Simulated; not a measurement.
In the unnamed program at the r²SCAN level (PAW), LiTaO3 in the trigonal phase (R3c; Li on 6a, Ta on 6a, O on 18b) relaxes to a = 5.137 Å, c = 13.801 Å. Ta has 6 nearest neighbours from 1.91 Å (octahedral). Against the elements it lies at -282 kJ/mol of atoms, with no fitted shifts.

The Kohn–Sham gap is 4.35 eV (smallest direct gap 4.38 eV). HSE06 on the same cell gives 5.42 eV. Gap from r²SCAN with spin–orbit coupling: 4.23 eV.

An equation-of-state fit gives a bulk modulus of 127 GPa. The relaxed-ion elastic constants in GPa are C11 = 242, C12 = 53.5, C13 = 84.8, C14 = -7.4, C33 = 285, C44 = 95.5. The elastic constants imply a Debye temperature near 531 K. Perturbation theory gives ε∞ = 4.61 (xx = yy), 4.66 (zz). Letting the ions move raises it to ε0 = 39.7 (xx = yy), 33.8 (zz). Born charges are Li +1.12, Ta +7.16, O -2.76 e. Without the LO–TO term the highest mode at Γ lies at 27.50 THz. Bader charges are Li +0.91, Ta +3.04, O -1.32 e.

Measured, for comparison: gap (eV) 3.93 [experimental column, as cited; temperature not stated; as given in arXiv:1204.4024] against 4.35 (4.23 with spin–orbit coupling); HSE06 5.42; ΔH_f (eV/atom) -2.94 [room temperature; 298 K; as given in Amanda Wang, Ryan Kingsbury, Matthew McDermott et al., Scientific Reports (2021), doi:10.1038/s41598-021-94550-5] against -2.92. The calculation is for a static lattice.

Symmetry was held in the r²SCAN relaxation. The run is not spin-polarised. The references are the lowest solids computed at this level, not always the standard phases (solids in place of the gases). Spin–orbit coupling is left out wherever it is not named.

Potentials: the later of the program's two PAW sets.
